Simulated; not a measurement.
# AlSiH₃ (triplet): correlated methods under varied settings at distance Al1–H4 along a hydrogen transfer = 1.586 Å

Aim: run AlSiH₃ (triplet) at one geometry under a spread of methods and options, and see what each costs and gives.

Program: an electronic-structure code, Gaussian basis. Level of theory: the settings change from run to run. These are calculated values, not measurements.

16 further runs of the same task are left out: 7 for a known fault of the program, 2 for a mislabelled method, 6 that didn't finish, 1 set aside as unsound or not needed.

## (1) The geometry

The geometry derives from fragments relaxed apart (PBE0/def2-TZVP) and kept rigid, so it is no stationary point. A hydrogen atom is moved between rigid fragments.

5 atoms, charge 0, spin multiplicity 3.

Atoms are counted from 1 here; the program's logs count them from 0.

Bond lengths: Al1–H2 1.586 Å, Al1–H3 1.586 Å, Al1–H4 1.586 Å. Angles: H2–Al1–H3 120.0°, H2–Al1–H4 120.0°, H3–Al1–H4 120.0°.

## (2) CCSD on UHF/cc-pVDZ

File in.yaml:

```yaml
crystal:
  periodic: [false, false, false]
  atoms:
    - {symbol: Al, position_ang: [-1.871050, 0.000000, 0.000000]}
    - {symbol: H, position_ang: [-2.663973, 1.373384, 0.000000]}
    - {symbol: H, position_ang: [-2.663973, -1.373384, 0.000000]}
    - {symbol: H, position_ang: [-0.285202, 0.000000, 0.000000]}
    - {symbol: Si, position_ang: [1.998950, 0.000000, 0.000000]}
basis:
  gaussian: {orbitals: cc-pVDZ}
magnetization: {spin_polarized: true, initial_magnetization: 2}
hamiltonian: {pseudopotentials: {relativity: scalar}}
correlation: {method: ccsd, electrons: valence}
output: {forces: true}
```

Started as:

```bash
dft run in.yaml --threads 1 --pin off --events-out ev --progress --plain --max-ram 2393MiB
```

The program printed, cut to the lines that bear on the results:

```text
Functional definition: HF
  name "HF"
  cite "Fock, Z. Phys. 61, 126 (1930) doi:10.1007/BF01340294"
  parent pbe
[...]
493 factors; integrals over basis functions are off by at most 1.3e-3 eV
[...]
mean field -14515.21147135 eV, -533.4241828084 hartree, gradient 6.5e-6 eV, S^2 2.018820; 15 other end points of the search recorded, 0 dependent functions left out
determinant -14515.21147135 eV, -533.4241828084 hartree, with singles and doubles -14519.78496655 eV, -533.5922556571 hartree
determinant -14514.49490139 eV, -533.3978493482 hartree, with singles and doubles -14519.13884184 eV, -533.5685110119 hartree
determinant -14514.47343116 eV, -533.3970603316 hartree, with singles and doubles -14519.11739732 eV, -533.5677229403 hartree
determinant -14511.87046854 eV, -533.3014032196 hartree, with singles and doubles -14516.68970327 eV, -533.4785068296 hartree
determinant -14511.79346218 eV, -533.2985732882 hartree, with singles and doubles -14516.64883508 eV, -533.4770049511 hartree
10 core orbitals not correlated: weight in the atoms' cores, before any rotation towards them, 1.000 or more for the frozen orbitals, at most 0.000 for the correlated occupied ones
reference -14515.21147135 eV, -533.4241828084 hartree; 6, 4 occupied and 35, 37 virtual orbitals, 493 factors
second order -3.42092342 eV of doubles, -0.00000000 eV of singles
cycle   1  -4.57327539 eV  change    2.2e-4 eV  update   9.7e-4
[...]
cycle  10  -4.57341987 eV  change   -3.7e-7 eV  update   3.6e-7
[...]
Total energy: -14519.78489122 eV, -533.5922528885 hartree
Relativity: scalar
Atom 0 at    -1.871050     0.000000     0.000000 Å, force    -0.331912     0.000000    -0.000000 eV/Å
Atom 1 at    -2.663973     1.373384     0.000000 Å, force     0.113653    -0.000866    -0.000000 eV/Å
Atom 2 at    -2.663973    -1.373384     0.000000 Å, force     0.113653     0.000866    -0.000000 eV/Å
Atom 3 at    -0.285202     0.000000     0.000000 Å, force     0.364472     0.000000     0.000000 eV/Å
Atom 4 at     1.998950     0.000000     0.000000 Å, force    -0.259865     0.000000    -0.000000 eV/Å
Dipole moment:    -0.300807     0.000000    -0.000000 e Å
```

Run time: 9.5 s. Hardware: 1 thread of Intel Xeon Platinum 8488C, shared host.

From the report: ⟨S²⟩ of the determinant 2.019 (pure triplet: 2.00); correlation -4.5734 eV; T1 0.014; largest double amplitude 0.05.

## (3) BCCD/def2-mTZVP

in.yaml: that of step 2 with these lines changed.

```diff
@@ -9,6 +9,5 @@
 basis:
-  gaussian: {orbitals: cc-pVDZ}
-magnetization: {spin_polarized: true, initial_magnetization: 2}
-hamiltonian: {pseudopotentials: {relativity: scalar}}
-correlation: {method: ccsd, electrons: valence}
-output: {forces: true}
+  gaussian: {orbitals: def2-mTZVP}
+magnetization: {spin_polarized: false, initial_magnetization: 2}
+hamiltonian: {xc: {name: PBE0}}
+correlation: {method: bccd, electrons: outside_noble_gas}
```

Same command.

The program printed, cut to the lines that bear on the results:

```text
Functional definition: PBE0
  name "PBE0"
  cite "Adamo & Barone, J. Chem. Phys. 110, 6158 (1999) doi:10.1063/1.478522"
  cite "Perdew, Burke & Ernzerhof, Phys. Rev. Lett. 77, 3865 (1996) doi:10.1103/PhysRevLett.77.3865"
  parent pbe
[...]
484 factors; integrals over basis functions are off by at most 6.6e-4 eV
[...]
mean field -14512.70919698 eV, -533.3322259216 hartree, gradient 1.2e-6 eV, S^2 2.000000; 4 other end points of the search recorded, 0 dependent functions left out
[...]
10 core orbitals not correlated: weight in the atoms' cores, before any rotation towards them, 1.000 or more for the frozen orbitals, at most 0.000 for the correlated occupied ones
reference -14489.29973415 eV, -532.4719440301 hartree; 6, 4 occupied and 37, 39 virtual orbitals, 484 factors
second order -2.70928766 eV of doubles, -0.20600959 eV of singles
cycle   1  -3.45993342 eV  change   -5.5e-1 eV  update   6.4e-2
[...]
cycle  12  -3.71291294 eV  change   -8.3e-7 eV  update   6.3e-6
Total energy: -14493.01264709 eV, -532.6083910638 hartree
```

Wall time 6 s (1 thread of Intel Xeon Platinum 8488C, shared host).

From the report: correlation -3.7129 eV; largest double amplitude 0.05.

## (4) CCSDT(Q)/B on UHF/STO-3G

in.yaml: that of step 3 with these lines changed.

```diff
@@ -9,5 +9,5 @@
 basis:
-  gaussian: {orbitals: def2-mTZVP}
-magnetization: {spin_polarized: false, initial_magnetization: 2}
-hamiltonian: {xc: {name: PBE0}}
-correlation: {method: bccd, electrons: outside_noble_gas}
+  gaussian: {orbitals: STO-3G, fitting: {mean_field: def2-universal-jkfit}}
+magnetization: {spin_polarized: true, initial_magnetization: 2}
+hamiltonian: {pseudopotentials: {relativity: scalar}}
+correlation: {method: ccsdt_q_b, electrons: outside_noble_gas, diis_vectors: 12}
```

Launched as before.

The program printed, cut to the lines that bear on the results:

```text
Functional definition: HF
  name "HF"
  cite "Fock, Z. Phys. 61, 126 (1930) doi:10.1007/BF01340294"
  parent pbe
[...]
310 factors; integrals over basis functions are off by at most 7.5e-3 eV
[...]
mean field -14339.93882879 eV, -526.9830319984 hartree, gradient 1.4e-6 eV, S^2 2.001084; 12 other end points of the search recorded, 0 dependent functions left out
determinant -14339.93882879 eV, -526.9830319984 hartree, with singles and doubles -14341.76219031 eV, -527.0500392984 hartree
determinant -14339.52050471 eV, -526.9676588722 hartree, with singles and doubles -14341.38630029 eV, -527.0362255949 hartree
determinant -14339.51088730 eV, -526.9673054389 hartree, with singles and doubles -14341.37726009 eV, -527.0358933736 hartree
determinant -14339.93882879 eV, -526.9830319984 hartree, with singles and doubles -14341.76214388 eV, -527.0500375919 hartree
determinant -14339.52050471 eV, -526.9676588722 hartree, with singles and doubles -14341.38624539 eV, -527.0362235774 hartree
determinant -14339.51088730 eV, -526.9673054389 hartree, with singles and doubles -14341.37720579 eV, -527.0358913783 hartree
10 core orbitals not correlated: weight in the atoms' cores, before any rotation towards them, 0.999 or more for the frozen orbitals, at most 0.000 for the correlated occupied ones
reference -14339.93882879 eV, -526.9830319984 hartree; 6, 4 occupied and 5, 7 virtual orbitals, 310 factors
second order -1.18946330 eV of doubles, -0.00000000 eV of singles
cycle   1  -1.58357472 eV  change   -3.9e-1 eV  update   5.8e-2
[...]
cycle  16  -1.84242950 eV  change   -1.8e-7 eV  update   1.0e-6
perturbative correction -0.00031846 eV, -0.0000117031 hartree
Total energy: -14341.78157674 eV, -527.0507517366 hartree
Relativity: scalar
```

It took 4.2 s on 1 thread of Intel Xeon Platinum 8488C, shared host.

From the report: ⟨S²⟩ of the determinant 2.001 (pure triplet: 2.00); correlation -1.8427 eV; T1 0.006; largest double amplitude 0.08.

## (5) CASSCF(2,5)/6-31G*

File in.yaml:

```yaml
crystal:
  periodic: [false, false, false]
  atoms:
    - {symbol: Al, position_ang: [-1.871050, 0.000000, 0.000000]}
    - {symbol: H, position_ang: [-2.663973, 1.373384, 0.000000]}
    - {symbol: H, position_ang: [-2.663973, -1.373384, 0.000000]}
    - {symbol: H, position_ang: [-0.285202, 0.000000, 0.000000]}
    - {symbol: Si, position_ang: [1.998950, 0.000000, 0.000000]}
basis:
  gaussian: {orbitals: "6-31G*"}
magnetization: {spin_polarized: false, initial_magnetization: 2}
correlation: {active_space: {window: {electrons: 2, orbitals: 5}, states: [{multiplicity: 3, weights: [1, 1]}]}}
scf: {lower_state_search: off}
```

Launched as before.

The program printed:

```text
Functional definition: HF
  name "HF"
  cite "Fock, Z. Phys. 61, 126 (1930) doi:10.1007/BF01340294"
  parent pbe
  exchange = exact_x
  correlation = 0
these checks for a lower state are left out or cut short: stability, starts, cluster_reference, orbital_swaps, neighbouring_geometries, increment
745 factors; integrals over basis functions are off by at most 1.8e-7 eV
mean field evaluation 1: about -14487.7694 eV, gradient 9.2e0 eV
mean field evaluation 2: about -14487.7869 eV, gradient 9.2e0 eV
mean field evaluation 4: about -14488.7093 eV, gradient 6.1e-1 eV
mean field evaluation 8: about -14488.7138 eV, gradient 2.0e-1 eV
mean field -14488.71457882 eV, -532.4504399682 hartree, gradient 7.2e-6 eV, S^2 2.000000; 0 other end points of the search recorded, 0 dependent functions left out
reference -14488.71457882 eV, -532.4504399682 hartree; 16, 14 occupied and 28, 30 virtual orbitals, 745 factors
state -14488.70699687 eV, -532.4501613366 hartree
state -14488.05222797 eV, -532.4260990234 hartree
Total energy: -14488.37961242 eV, -532.4381301800 hartree
Checks for a lower state left out: stability, starts, cluster_reference, orbital_swaps, neighbouring_geometries, increment
```

It took 1.4 s on 1 thread of Intel Xeon Platinum 8488C, shared host.

From the report: 25 determinants; active occupations (of the averaged states) 1.00, 0.50, 0.50, 0.00, 0.00.

## (6) HF/cc-pVDZ

File in.yaml:

```yaml
crystal:
  periodic: [false, false, false]
  atoms:
    - {symbol: Al, position_ang: [-1.871050, 0.000000, 0.000000]}
    - {symbol: H, position_ang: [-2.663973, 1.373384, 0.000000]}
    - {symbol: H, position_ang: [-2.663973, -1.373384, 0.000000]}
    - {symbol: H, position_ang: [-0.285202, 0.000000, 0.000000]}
    - {symbol: Si, position_ang: [1.998950, 0.000000, 0.000000]}
basis:
  gaussian: {orbitals: cc-pVDZ}
magnetization: {spin_polarized: true, initial_magnetization: 2}
hamiltonian: {xc: hf}
accuracy: high
output: {forces: true, orbitals: {seedname: orbitals}}
```

Launched as before.

The program printed, cut to the lines that bear on the results:

```text
Functional definition: HF
  name "HF"
  cite "Fock, Z. Phys. 61, 126 (1930) doi:10.1007/BF01340294"
  parent pbe
[...]
1056 factors; integrals over basis functions are off by at most 3.6e-9 eV
[...]
mean field -14489.69742978 eV, -532.4865590747 hartree, gradient 3.8e-8 eV, S^2 2.019213; 3 other end points of the search recorded, 0 dependent functions left out
[...]
reference -14489.69742978 eV, -532.4865590747 hartree; 16, 14 occupied and 35, 37 virtual orbitals, 1056 factors
Total energy: -14489.69742978 eV, -532.4865590747 hartree
Atom 0 at    -1.871050     0.000000     0.000000 Å, force    -0.374539     0.000000    -0.000000 eV/Å
Atom 1 at    -2.663973     1.373384     0.000000 Å, force     0.133343    -0.024583    -0.000000 eV/Å
Atom 2 at    -2.663973    -1.373384     0.000000 Å, force     0.133343     0.024583     0.000000 eV/Å
Atom 3 at    -0.285202     0.000000     0.000000 Å, force     0.227520    -0.000000     0.000000 eV/Å
Atom 4 at     1.998950     0.000000     0.000000 Å, force    -0.119667     0.000000    -0.000000 eV/Å
Dipole moment:    -0.318443     0.000000    -0.000000 e Å
```

Wall time 2.8 s (1 thread of Intel Xeon Platinum 8488C, shared host).

From the report: ⟨S²⟩ of the determinant 2.019 (pure triplet: 2.00).

## (7) MP2 on UHF/cc-pVDZ

in.yaml: that of step 6 with these lines changed.

```diff
@@ -11,4 +11,3 @@
 magnetization: {spin_polarized: true, initial_magnetization: 2}
-hamiltonian: {xc: hf}
-accuracy: high
-output: {forces: true, orbitals: {seedname: orbitals}}
+correlation: {method: mp2, electrons: outside_noble_gas}
+scf: {lower_state_search: light}
```

Same command.

The program printed, cut to the lines that bear on the results:

```text
Functional definition: HF
  name "HF"
  cite "Fock, Z. Phys. 61, 126 (1930) doi:10.1007/BF01340294"
  parent pbe
[...]
493 factors; integrals over basis functions are off by at most 1.3e-3 eV
[...]
mean field -14489.69736511 eV, -532.4865566981 hartree, gradient 6.8e-6 eV, S^2 2.019212; 13 other end points of the search recorded, 0 dependent functions left out
10 core orbitals not correlated: weight in the atoms' cores, before any rotation towards them, 1.000 or more for the frozen orbitals, at most 0.000 for the correlated occupied ones
reference -14489.69736511 eV, -532.4865566981 hartree; 6, 4 occupied and 35, 37 virtual orbitals, 493 factors
second order -3.41891709 eV of doubles, -0.00000000 eV of singles
Total energy: -14493.11628220 eV, -532.6121995838 hartree
```

Wall time 2.7 s (1 thread of Intel Xeon Platinum 8488C, shared host).

From the report: ⟨S²⟩ of the determinant 2.019 (pure triplet: 2.00).

## (8) MRCISD+Q(2,5)/6-31G

in.yaml: that of step 7 with these lines changed.

```diff
@@ -9,5 +9,4 @@
 basis:
-  gaussian: {orbitals: cc-pVDZ}
-magnetization: {spin_polarized: true, initial_magnetization: 2}
-correlation: {method: mp2, electrons: outside_noble_gas}
-scf: {lower_state_search: light}
+  gaussian: {orbitals: 6-31G}
+magnetization: {spin_polarized: false, initial_magnetization: 2}
+correlation: {method: fic_mrcisd_q, electrons: outside_noble_gas, active_space: {window: {electrons: 2, orbitals: 5}}}
```

Launched as before.

The program printed, cut to the lines that bear on the results:

```text
Functional definition: HF
  name "HF"
  cite "Fock, Z. Phys. 61, 126 (1930) doi:10.1007/BF01340294"
  parent pbe
[...]
374 factors; integrals over basis functions are off by at most 1.5e-4 eV
[...]
mean field -14487.94445316 eV, -532.4221383722 hartree, gradient 5.0e-6 eV, S^2 2.000000; 13 other end points of the search recorded, 0 dependent functions left out
reference -14487.94445316 eV, -532.4221383722 hartree; 16, 14 occupied and 16, 18 virtual orbitals, 374 factors
state -14487.98190198 eV, -532.4235145910 hartree
contracted CI cycle   1: correlation 0.00000000 eV, 0.0000000000 hartree, residual 9.21e0 eV
contracted CI cycle   2: correlation -2.10276167 eV, -0.0772750661 hartree, residual 1.50e0 eV
contracted CI cycle   3: correlation -2.17436284 eV, -0.0799063604 hartree, residual 3.88e-1 eV
contracted CI cycle   4: correlation -2.17834740 eV, -0.0800527905 hartree, residual 9.18e-2 eV
contracted CI cycle   5: correlation -2.17859605 eV, -0.0800619280 hartree, residual 2.92e-2 eV
contracted CI cycle   6: correlation -2.17862037 eV, -0.0800628217 hartree, residual 1.03e-2 eV
contracted CI cycle   7: correlation -2.17862341 eV, -0.0800629337 hartree, residual 3.04e-3 eV
contracted CI cycle   8: correlation -2.17862368 eV, -0.0800629434 hartree, residual 8.73e-4 eV
state -14487.98190198 eV, -532.4235145910 hartree; corrected -14490.31121348 eV, -532.5091152096 hartree
WARN: 1 active orbitals are nearly empty or full. The corrections depend on them more than the energy does, and are more stable in an active space without them
Total energy: -14490.31121348 eV, -532.5091152096 hartree
```

Run time: 2.3 s. Hardware: 1 thread of Intel Xeon Platinum 8488C, shared host.

From the report: 12 determinants; active occupations 1.00, 1.00, 0.00, 0.00, 0.00. The report marks this result as in doubt.

## (9) CCSD(T) on ROHF/cc-pVDZ

in.yaml: that of step 8 with these lines changed.

```diff
@@ -9,4 +9,6 @@
 basis:
-  gaussian: {orbitals: 6-31G}
+  gaussian: {orbitals: cc-pVDZ}
 magnetization: {spin_polarized: false, initial_magnetization: 2}
-correlation: {method: fic_mrcisd_q, electrons: outside_noble_gas, active_space: {window: {electrons: 2, orbitals: 5}}}
+correlation: {method: ccsd_t, electrons: outside_noble_gas}
+scf: {omitted_lower_state_checks: [cluster_reference]}
+output: {forces: true}
```

Same command.

The program printed, cut to the lines that bear on the results:

```text
Functional definition: HF
  name "HF"
  cite "Fock, Z. Phys. 61, 126 (1930) doi:10.1007/BF01340294"
  parent pbe
[...]
493 factors; integrals over basis functions are off by at most 1.3e-3 eV
[...]
mean field -14489.58743273 eV, -532.4825167577 hartree, gradient 2.1e-6 eV, S^2 2.000000; 13 other end points of the search recorded, 0 dependent functions left out
10 core orbitals not correlated: weight in the atoms' cores, before any rotation towards them, 1.000 or more for the frozen orbitals, at most 0.000 for the correlated occupied ones
reference -14489.58743273 eV, -532.4825167577 hartree; 6, 4 occupied and 35, 37 virtual orbitals, 493 factors
second order -3.46680114 eV of doubles, -0.06251233 eV of singles
cycle   1  -4.35570760 eV  change   -8.3e-1 eV  update   7.4e-2
[...]
cycle  15  -4.67898116 eV  change    3.4e-7 eV  update   2.2e-7
perturbative correction -0.07698821 eV, -0.0028292646 hartree
[...]
Total energy: -14494.34340210 eV, -532.6572954084 hartree
Atom 0 at    -1.871050     0.000000     0.000000 Å, force    -0.335901     0.000000     0.000000 eV/Å
Atom 1 at    -2.663973     1.373384     0.000000 Å, force     0.102515     0.021021    -0.000000 eV/Å
Atom 2 at    -2.663973    -1.373384     0.000000 Å, force     0.102515    -0.021021    -0.000000 eV/Å
Atom 3 at    -0.285202     0.000000     0.000000 Å, force     0.425979    -0.000000     0.000000 eV/Å
Atom 4 at     1.998950     0.000000     0.000000 Å, force    -0.295107     0.000000    -0.000000 eV/Å
Dipole moment:    -0.305164    -0.000000    -0.000000 e Å
Checks for a lower state left out: cluster_reference
```

It took 6 s on 1 thread of Intel Xeon Platinum 8488C, shared host.

From the report: correlation -4.7560 eV; T1 0.017; largest double amplitude 0.05.

## (10) The runs in one table

Where basis and cores are those of an earlier UCCSDT(Q)/cc-pVDZ run (-14494.3715 eV), and the state is the same kind, the miss against it is given. † marks a result that the program doubts.

```
                                      level         correlated  functions  energy (eV)  from UCCSDT(Q) (meV)   time
       CCSD on UHF/cc-pVDZ (relativity set)            valence         51  -14519.7849                        9.5 s
         BCCD/def2-mTZVP (on PBE0 orbitals)  outside noble gas         53  -14493.0126                          6 s
  CCSDT(Q)/B on UHF/STO-3G (relativity set)  outside noble gas         21  -14341.7816                        4.2 s
CASSCF(2,5)/6-31G* (mean of several states)                            44  -14488.3796                        1.4 s
                                 HF/cc-pVDZ                            51  -14489.6974                4674.0  2.8 s
                         MP2 on UHF/cc-pVDZ  outside noble gas         51  -14493.1163                1255.2  2.7 s
                      MRCISD+Q(2,5)/6-31G †  outside noble gas         32  -14490.3112                        2.3 s
                    CCSD(T) on ROHF/cc-pVDZ  outside noble gas         51  -14494.3434                  28.1    6 s
```

## (11) What came out

```
quantity                                               value
    runs                                                   8
quickest  CASSCF(2,5)/6-31G* (mean of several states), 1.4 s
 slowest         CCSD on UHF/cc-pVDZ (relativity set), 9.5 s
```

Total energies in different bases, with other cores or another treatment of relativity can't be set against each other. CCSD on UHF/cc-pVDZ (relativity set) took 7 times as long as CASSCF(2,5)/6-31G* (mean of several states); the jobs differ in more than the method. Among the correlated runs with a miss given, it spans +28 to +1255 meV. Hartree-Fock, CASSCF and CASCI lack dynamic correlation by design.
